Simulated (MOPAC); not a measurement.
Input file for MOPAC: PM3 on CH2F2 (SMILES FCF).

```
PM3 1SCF PRECISE CHARGE=0 THREADS=1
CH2F2

F      0.35384288 1    -0.76144484 1     3.35332530 1
C     -0.46430787 1     0.13831129 1     3.97189869 1
F      0.11999818 1     1.36546091 1     3.90791212 1
H     -0.56564619 1    -0.14916661 1     5.01949680 1
H     -1.41258881 1     0.17222954 1     3.43423666 1
```

It printed:

```
*******************************************************************************
 **                                                                           **
 **                              MOPAC v23.2.5                                **
 **                                                                           **
 *******************************************************************************
 ** MOPAC's Digital Object Identifier: https://doi.org/10.5281/zenodo.6511958 **
 **                                                                           **
 ** Please cite the open-source release paper for use of this MOPAC version:  **
 ** J. E. Moussa and J. J. P. Stewart (2026)                                  **
 ** MOPAC: An open-source semiempirical molecular orbital program             **
 ** J. Open Source Softw., 11(119), 8025, https://doi.org/10.21105/joss.08025 **
 *******************************************************************************

                              PM3 CALCULATION RESULTS

 *******************************************************************************
 *  PM3        - The PM3 Hamiltonian to be used
 *
 *
 *
 *                 CHARGE ON SYSTEM = 0
 *
 *
 *
 *  PRECISE    - TIGHTER CRITERIA TO BE USED
 *  1SCF       - DO 1 SCF AND THEN STOP
 *  THREADS=1  - MULTI-THREADING NOT USED
 *  T=         - A TIME OF 172800.0 SECONDS REQUESTED
 *  DUMP=N     - RESTART FILE WRITTEN EVERY 7200.0 SECONDS REQUESTED
 *******************************************************************************
PM3 1SCF PRECISE CHARGE=0 THREADS=1
 CH2F2

   ATOM   CHEMICAL          X               Y               Z
  NUMBER   SYMBOL      (ANGSTROMS)     (ANGSTROMS)     (ANGSTROMS)

     1       F          0.35384288  *  -0.76144484  *   3.35332530  *
     2       C         -0.46430787  *   0.13831129  *   3.97189869  *
     3       F          0.11999818  *   1.36546091  *   3.90791212  *
     4       H         -0.56564619  *  -0.14916661  *   5.01949680  *
     5       H         -1.41258881  *   0.17222954  *   3.43423666  *



          CARTESIAN COORDINATES

    NO.       ATOM           X           Y           Z

     1         F          0.3538     -0.7614      3.3533
     2         C         -0.4643      0.1383      3.9719
     3         F          0.1200      1.3655      3.9079
     4         H         -0.5656     -0.1492      5.0195
     5         H         -1.4126      0.1722      3.4342

  H: (PM3): J. J. P. STEWART, J. COMP. CHEM. 10, 209 (1989).
  C: (PM3): J. J. P. STEWART, J. COMP. CHEM. 10, 209 (1989).
  F: (PM3): J. J. P. STEWART, J. COMP. CHEM. 10, 209 (1989).

           Empirical Formula: C H2 F2  =     5 atoms



      MOLECULAR POINT GROUP   :   C2v


      RHF CALCULATION, NO. OF DOUBLY OCCUPIED LEVELS = 10


 -------------------------------------------------------------------------------
 PM3 1SCF PRECISE CHARGE=0 THREADS=1
 CH2F2



     1SCF WAS SPECIFIED, SO BFGS WAS NOT USED
     SCF FIELD WAS ACHIEVED


                              PM3 CALCULATION
                                                       MOPAC v23.2.5 Linux




          FINAL HEAT OF FORMATION =       -102.82197 KCAL/MOL =    -430.20712 KJ/MOL


          COSMO AREA              =         72.14 SQUARE ANGSTROMS
          COSMO VOLUME            =         52.86 CUBIC ANGSTROMS

          IONIZATION POTENTIAL    =         12.937006 EV
          HOMO LUMO ENERGIES (EV) =        -12.937  1.898
          NO. OF FILLED LEVELS    =         10
          MOLECULAR WEIGHT        =         52.0236         POINT GROUP:  C2v

          MOLECULAR DIMENSIONS (Angstroms)

            Atom       Atom       Distance
            F     3    F     1     2.21042
            H     4    H     5     1.82583
            H     5    F     1     1.39394


          SCF CALCULATIONS        =          1





   ATOM   CHEMICAL          X               Y               Z
  NUMBER   SYMBOL      (ANGSTROMS)     (ANGSTROMS)     (ANGSTROMS)

     1       F          0.35384288  *  -0.76144484  *   3.35332530  *
     2       C         -0.46430787  *   0.13831129  *   3.97189869  *
     3       F          0.11999818  *   1.36546091  *   3.90791212  *
     4       H         -0.56564619  *  -0.14916661  *   5.01949680  *
     5       H         -1.41258881  *   0.17222954  *   3.43423666  *

                             CARTESIAN COORDINATES

   1    F        0.353842880    -0.761444840     3.353325300
   2    C       -0.464307870     0.138311290     3.971898690
   3    F        0.119998180     1.365460910     3.907912120
   4    H       -0.565646190    -0.149166610     5.019496800
   5    H       -1.412588810     0.172229540     3.434236660


           Empirical Formula: C H2 F2  =     5 atoms



      MOLECULAR POINT GROUP   :   C2v


                  EIGENVALUES
 -32.73061 -23.35836 -20.22422 -19.52670 -18.77389 -18.18751 -16.53524 -15.87541
 -15.07025 -12.93701   1.89818   3.09988   3.12836   3.37484


              NET ATOMIC CHARGES AND DIPOLE CONTRIBUTIONS

  ATOM NO.   TYPE          CHARGE      No. of ELECS.   s-Pop       p-Pop
    1          F          -0.150106        7.1501     1.78481     5.36530
    2          C           0.198629        3.8014     1.13977     2.66161
    3          F          -0.147805        7.1478     1.78230     5.36551
    4          H           0.049636        0.9504     0.95036
    5          H           0.049646        0.9504     0.95035
 DIPOLE           X         Y         Z       TOTAL
 POINT-CHG.    -1.255    -0.283     0.613     1.425
 HYBRID        -0.269    -0.065     0.130     0.306
 SUM           -1.524    -0.348     0.743     1.731


          ATOMIC ORBITAL ELECTRON POPULATIONS

     Atom    s        px        py        pz
    1  F   1.78481   1.77978   1.71646   1.86906
    2  C   1.13977   0.91597   0.78182   0.96382
    3  F   1.78230   1.87912   1.50211   1.98428
    4  H   0.95036
    5  H   0.95035

 **********************
 *                    *
 * JOB ENDED NORMALLY *
 *                    *
 **********************




 == MOPAC DONE ==
```

The run finished.

Cost: very roughly 0.020 core-seconds.
